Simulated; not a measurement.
**Trigonal Te**

Level of theory: PBE0 (PAW).

Numerical settings: plane-wave cutoff 500 eV, 6×6×4 k mesh (along the axes of the cell as run), gaussian smearing 0.02 eV, scalar-relativistic PAW data made under PBE.

Cell (relaxed with r²SCAN):

```xyz
3
Lattice="4.6218 0.0000 0.0000 -2.3109 4.0026 0.0000 0.0000 0.0000 5.9053" Properties=species:S:1:pos:R:3 pbc="T T T"
Te     1.1714     0.0000     1.9684
Te    -0.5857     1.0144     3.9369
Te     1.7252     2.9882     0.0000
```

| Property | Result |
|---|---|
| band gap | 1.47 eV (on the SCF k mesh) |

Measured, for comparison: band gap 0.33 eV (temperature not stated, no zero-point or thermal correction, compiled measured gap; kind and temperature not stated; as tabulated in Kothakonda et al. (2022), arXiv:2208.02841).

Note: the cell comes from a level without a dispersion term, which matters for the spacing of layers, chains or molecules; cell and atoms aren't relaxed at this level (largest force component 0.25 eV/Å, pressure -1.0 GPa).

Spin–orbit coupling is not included; with these elements it can move the gap by several tenths of an eV or more.

The result took around 7 core-minutes (rough).
